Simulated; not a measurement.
In the unnamed program at the LDA level (PAW), WS$_{2}$ in the hexagonal phase (P6_3/mmc; W on 2c, S on 4f) relaxes to a = 3.127 Å, c = 12.156 Å. W has 6 nearest neighbours from 2.39 Å (trigonal prismatic); S has 3 nearest neighbours from 2.39 Å (trigonal pyramidal). Its formation energy from the elements is -955 meV/atom, with no fitted shifts.

The Kohn–Sham gap is 0.83 eV (indirect). The valence maximum lies at Γ and the conduction minimum on the K–Γ line, 47 % of the way from K (6 equivalent valleys). The electron mass is 0.42, 0.48, 0.52 mₑ (principal values). The hole mass is 0.58, 0.58, 0.81 mₑ (principal values).

The relaxed-ion elastic constants in GPa are C11 = 263, C12 = 56.3, C13 = 10.5, C33 = 51.4, C44 = 20.4. The elastic constants imply a Debye temperature near 312 K. Perturbation theory gives ε∞ = 14.1 (xx = yy), 6.79 (zz). Letting the ions move raises it to ε0 = 14.2 (xx = yy), 6.83 (zz). Born charges are W -0.68, S +0.34 e. The phonon dispersion is stable (no imaginary branch). Without the LO–TO term the highest mode at Γ lies at 441 cm⁻¹.

Measured, for comparison: gap (eV) 1.35 [bulk 2H; room temperature; as given in Carlos M. O. Bastos, Rafael Besse, Juarez L. F. Da Silva et al., Physical Review Materials (2019), arXiv:1903.08112] against 0.83 (no spin–orbit coupling); a (Å) 3.153 [room temperature; 300 K; as given in arXiv:1605.07067] against 3.127; c (Å) 12.323 [room temperature; 300 K; as given in arXiv:1605.07067] against 12.156. The calculation is for a static lattice.

The cell was relaxed with LDA under the symmetry of its start. No spin polarisation was allowed. A crystal of weakly bound layers computed without a dispersion correction: the cell and the soft elastic constants depend strongly on that. The references are the lowest solids computed at this level, not always the standard phases. Spin–orbit coupling is left out wherever it is not named.

Potentials: the later of the program's two PAW sets.
